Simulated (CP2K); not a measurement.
# COF2 (carbonyl fluoride) at AM1

Aim: the vertical electron affinity of COF2 (carbonyl fluoride) at AM1, from 2 runs. 

Program for the calculation: CP2K 2026.2.

3 further runs of the same task are left out: 3 set aside as unsound or not needed.

**What was measured.**

From NIST CCCBDB, for the gas: dipole moment 0.95 D.

The runs below are set against these values where they give the same quantity.

**1. The molecule**

The species is COF2 (4 atoms), meant as a singlet with charge 0. As SMILES, `O=C(F)F`. The coordinates come from a PBE0-D4/def2-TZVP relaxation.

Bond lengths: O1–C2 1.169 Å, C2–F3 1.309 Å, C2–F4 1.309 Å. Angles: O1–C2–F3 126.1°, O1–C2–F4 126.1°, F3–C2–F4 107.8°.

**2. The energy at AM1**

Input file qs.inp:

```
&GLOBAL
   PROJECT_NAME qs
   RUN_TYPE ENERGY
   PRINT_LEVEL MEDIUM
&END GLOBAL

&FORCE_EVAL
   METHOD QS
   &DFT
      &QS
         METHOD AM1
         EPS_DEFAULT 1.0E-10
         &SE
            &COULOMB
               CUTOFF [angstrom] 50
               RC_RANGE [angstrom] 0
            &END COULOMB
            &EXCHANGE
               CUTOFF [angstrom] 50
               RC_RANGE [angstrom] 0
            &END EXCHANGE
         &END SE
      &END QS
      &POISSON
         PERIODIC NONE
         POISSON_SOLVER ANALYTIC
      &END POISSON
      &SCF
         SCF_GUESS ATOMIC
         EPS_SCF 1.0E-06
         MAX_SCF 150
         ADDED_MOS 2
         &DIAGONALIZATION
            ALGORITHM STANDARD
         &END DIAGONALIZATION
         &MIXING
            METHOD DIRECT_P_MIXING
            ALPHA 0.4
         &END MIXING
      &END SCF
      &PRINT
         &MOMENTS
            PERIODIC F
            REFERENCE COM
            MAX_MOMENT 1
         &END MOMENTS
         &MO ON
            ENERGIES T
            OCCUPATION_NUMBERS T
            NDIGITS 6
            &EACH
               QS_SCF 0
            &END EACH
            ADD_LAST NUMERIC
         &END MO
         &HIRSHFELD OFF
         &END HIRSHFELD
      &END PRINT
   &END DFT
   &SUBSYS
      &CELL
         ABC 14.1 13.8 13
         PERIODIC NONE
      &END CELL
      &COORD
         O      6.005925     6.658085     6.736555
         C      7.156755     6.803855     6.594015
         F      8.094075     5.988815     7.007315
         F      7.737575     7.811185     5.992685
      &END COORD
   &END SUBSYS
&END FORCE_EVAL
```

Command:

```console
$ OMP_NUM_THREADS=1 cp2k.psmp -i qs.inp -o qs.out
```

Log:

```text
CP2K| version string:                                       CP2K version 2026.2
[...]
 GLOBAL| Method name                                                        CP2K
[...]
 GLOBAL| Run type                                                         ENERGY
[...]
                             - Atoms:                                          4
[...]
                             - Spherical basis functions:                     16
[...]
 Number of electrons:                                                         24
[...]
     1 P_Mix/Diag. 0.40E+00    0.0     0.65741679       -47.7221119924 -4.77E+01
[...]
    16 DIIS/Diag.  0.19E-06    0.0     0.00000029       -52.1569206110 -3.86E-12
  *** SCF run converged in    16 steps ***
  Core-core repulsion energy [eV]:                           1560.85775546792433
  Core Hamiltonian energy [eV]:                             -2367.11555441817200
  Two-electron integral energy [eV]:                        -1226.00837714456452
  Electronic energy [eV]:                                   -2980.11974299045460
  Total energy [eV]:                                        -1419.26198752253003
  Atomic reference energy [eV]:                              1413.12798939446611
  Heat of formation [kcal/mol]:                              -141.45336844031925
[...]
 SE_DIPOLE| Moment [Debye]         -0.98824998      -0.12519294       0.12241325
 SE_DIPOLE| Derivative [a.u.]       0.00000000       0.00000000       0.00000000
 ENERGY| Total FORCE_EVAL ( QS ) energy [hartree]            -52.156920611024852
[...]
```

It took 0.26 s on 1 thread of Arm Neoverse V1, shared host.

**3. The doublet anion at the same level**

Input file molecule.inp:

```
&global
   project_name molecule
   run_type ENERGY
   print_level MEDIUM
&end
&force_eval
   method Quickstep
   &dft
      charge -1
      multiplicity 2
      spin_polarized T
      &qs
         method AM1
         eps_default 1.0E-10
         &se
            &coulomb
               cutoff [angstrom] 50
               rc_range [angstrom] 0
            &end
            &exchange
               cutoff [angstrom] 50
               rc_range [angstrom] 0
            &end
         &end
      &end
      &poisson
         periodic NONE
         poisson_solver ANALYTIC
      &end
      &scf
         scf_guess ATOMIC
         eps_scf 1.0E-06
         max_scf 150
         added_mos 2
         &diagonalization
            algorithm STANDARD
         &end
         &mixing
            method DIRECT_P_MIXING
            alpha 0.4
         &end
      &end
      &print
         &moments
            periodic F
            reference COM
            max_moment 1
         &end
         &mo ON
            energies T
            occupation_numbers T
            ndigits 6
            &each
               qs_scf 0
            &end
            add_last NUMERIC
         &end
         &hirshfeld OFF
         &end
      &end
   &end
   &subsys
      &cell
         abc 14.1 13.8 13
         periodic NONE
      &end
      &coord
         O      6.005925     6.658085     6.736555
         C      7.156755     6.803855     6.594015
         F      8.094075     5.988815     7.007315
         F      7.737575     7.811185     5.992685
      &end
   &end
&end
```

Command:

```console
$ OMP_NUM_THREADS=1 cp2k.psmp molecule.inp > molecule.out
```

Log:

```text
CP2K| version string:                                       CP2K version 2026.2
[...]
 GLOBAL| Method name                                                        CP2K
[...]
 GLOBAL| Run type                                                         ENERGY
[...]
                             - Atoms:                                          4
[...]
                             - Spherical basis functions:                     16
[...]
 Number of electrons:                                                         13
[...]
     1 P_Mix/Diag. 0.40E+00    0.0     0.46848034       -48.2016890025 -4.82E+01
[...]
    25 DIIS/Diag.  0.24E-06    0.0     0.00000072       -52.1040428316 -2.94E-12
  *** SCF run converged in    25 steps ***
  Core-core repulsion energy [eV]:                           1560.85775546792433
  Core Hamiltonian energy [eV]:                             -2440.84377827124626
  Two-electron integral energy [eV]:                        -1075.67417432941170
  Electronic energy [eV]:                                   -2978.68086543595200
  Total energy [eV]:                                        -1417.82310996802789
  Atomic reference energy [eV]:                              1413.12798939446611
  Heat of formation [kcal/mol]:                              -108.27206114152851
[...]
 SE_DIPOLE| Moment [Debye]         -1.05457204      -0.13359917       0.13065254
 SE_DIPOLE| Derivative [a.u.]       0.00000000       0.00000000       0.00000000
 ENERGY| Total FORCE_EVAL ( QS ) energy [hartree]            -52.104042831559937
[...]
```

Wall time 0.3 s (1 thread of Arm Neoverse V1, shared host).

**4. Outcome**

Level: AM1.

```
                                         quantity            value
                       singlet COF2: total energy     -52.15692 Eh
                      singlet COF2: dipole moment           1.00 D
                        singlet COF2: HOMO energy        -13.60 eV
                        singlet COF2: LUMO energy          0.24 eV
                      singlet COF2: HOMO–LUMO gap         13.84 eV
                  singlet COF2: heat of formation  -141.5 kcal/mol
                      doublet anion: total energy     -52.10404 Eh
doublet anion: HOMO energy (highest over α and β)          1.14 eV
 doublet anion: LUMO energy (lowest over α and β)          8.67 eV
                 doublet anion: heat of formation  -108.3 kcal/mol
vertical electron affinity (to the doublet anion)        -1.439 eV
```

What this shows: The anion lies 1.44 eV (139 kJ/mol) above the neutral: the electron isn't bound at this level. Experiment gives 0.95 D for the dipole moment (NIST CCCBDB), so the computed value is 0.05 D (6 %) too high. The HOMO (doublet anion) lies at positive energy, 1.14 eV: the electron is unbound at this level or held by a compact basis; values depend on the basis.
